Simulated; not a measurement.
With r²SCAN in a plane-wave PAW code, CsCl in the CsCl type structure (Pm-3m) relaxes to a = 4.140 Å. Cs has 8 nearest neighbours from 3.59 Å (cubic); Cl has 8 nearest neighbours from 3.59 Å (cubic). Its formation energy from the elements is -2.19 eV/atom, with no fitted shifts.

The Kohn–Sham gap is 5.91 eV (direct). The valence maximum lies at Γ and the conduction minimum at Γ.

An equation-of-state fit gives a bulk modulus of 18.3 GPa.

Measured, for comparison: B₀ (GPa) 18.2 [room temperature; as given in arXiv:1605.08080] against 18.3; ΔH_f (eV/atom) -2.29 [room temperature; 298 K; as given in McBride, Gordon, Reno, NASA TM-4513 (1993)] against -2.19. The calculation is for a static lattice.

Symmetry was held in the r²SCAN relaxation. The references are the lowest solids computed at this level, not always the standard phases (solids in place of the gases). Scalar-relativistic: spin–orbit coupling is off unless named, which matters more the heavier the elements.

Potentials: the later of the program's two PAW sets.
